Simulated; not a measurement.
How well does each level of theory give the formation enthalpy of zinc-blende InAs?

Reference value: -0.31 eV/atom (measured, 298 K, no zero-point or thermal correction; as tabulated in Zhang et al. (2018), doi:10.1038/s41524-018-0065-z).

Task: Put these levels in order of the formation enthalpy that they give for zinc-blende InAs, smallest first: HSE06, Hartree–Fock, LDA, PBE, PBE-D3(BJ).

Result: Hartree–Fock (-0.827 eV/atom), HSE06 (-0.347 eV/atom), PBE (-0.243 eV/atom), LDA (-0.205 eV/atom), PBE-D3(BJ) (-0.175 eV/atom)

Differences against the reference: LDA +0.105 eV/atom, PBE +0.067 eV/atom, PBE-D3(BJ) +0.135 eV/atom, HSE06 -0.037 eV/atom, Hartree–Fock -0.517 eV/atom.

The measured value isn't corrected to a static lattice, so vibrations enter the comparison.  Density-functional levels without +SOC have no spin–orbit coupling, which shifts binding energies of heavy elements. HSE06: exact exchange on metals is sensitive to the k mesh and can open a false gap. HSE06: the run warned that the count of filled bands differs between k points. Each level is taken at its own relaxed cell. Under Hartree–Fock the arsenic reference relaxes to widely spaced, barely bound layers (42.6 Å³/atom) with a gap of 7.5 eV, unlike real arsenic, a semimetal, and the Hartree–Fock formation enthalpy is counted from that state. The program's density-functional and Hartree–Fock values are scalar-relativistic unless marked +SOC, with PAW data made under PBE.

Differences are worked out from the printed values.
